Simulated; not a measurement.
La2O3 (La2O3 or Ni2Al3 type, P-3m1), DFT-PBEsol with PAW potentials, all energies at zero smearing, with the estimated change up to a 700 eV cutoff added, with one set of potentials and settings (totals compare only within such a set). Cell of 5 atoms (2 La, 3 O): -14014.745 eV.

```csv
element,reference phase,E (eV/atom)
La,"P6_3/mmc, 4 atoms in the cell",-6161.2767
O,"C2/m, 4 atoms in the cell, spin-polarised",-558.3554
```

Formation energy per atom, worked out: (-14014.745 − 2×(-6161.2767) − 3×(-558.3554))/5 = -3.425 eV/atom (-330 kJ per mol of atoms), at 0 K, without zero-point energy or fitted corrections.

Measured, for comparison: ΔH_f (eV/atom) -3.72 [room temperature; 298 K; as given in Yubo Zhang, Daniil A. Kitchaev, Julia Yang et al., npj Computational Materials (2018), doi:10.1038/s41524-018-0065-z] against -3.43. The calculation is for a static lattice.

Symmetry was held in the PBEsol relaxation. The references are the lowest solids computed at this level, not always the standard phases (solids in place of the gases). Scalar-relativistic: spin–orbit coupling is off unless named, which matters more the heavier the elements.

Potentials: the later of the program's two PAW sets.
